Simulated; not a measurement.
InAs:
```
InAs
1.0
    0.00000     3.04345     3.04345
    3.04345     0.00000     3.04345
    3.04345     3.04345     0.00000
In As
1 1
Direct
  0.00000   0.00000   0.00000
  0.75000   0.75000   0.75000
```

Relaxed with PBEsol.

### Question
Decompose the optical modes at the zone centre into irreducible representations, and say which are infrared and Raman allowed.

### Answer
Point group -43m: Γ_opt = T2. Infrared: T2. Raman: T2.

### Question
Assign frequencies (DFPT, PBEsol in a plane-wave PAW code).

### Answer
T2 209 cm⁻¹.

Space group F-43m (zinc blende). The PBEsol relaxation kept the symmetry of its start. The measured gap is 0.44 eV (E0, Γ; static lattice; as given in arXiv:2302.06325), which this level misses. As this level gives no gap, phonon frequencies hold no LO–TO term and depend on the k-mesh and smearing (Fermi–Dirac, 0.1 eV here).

Potentials: the later of the program's two PAW sets.
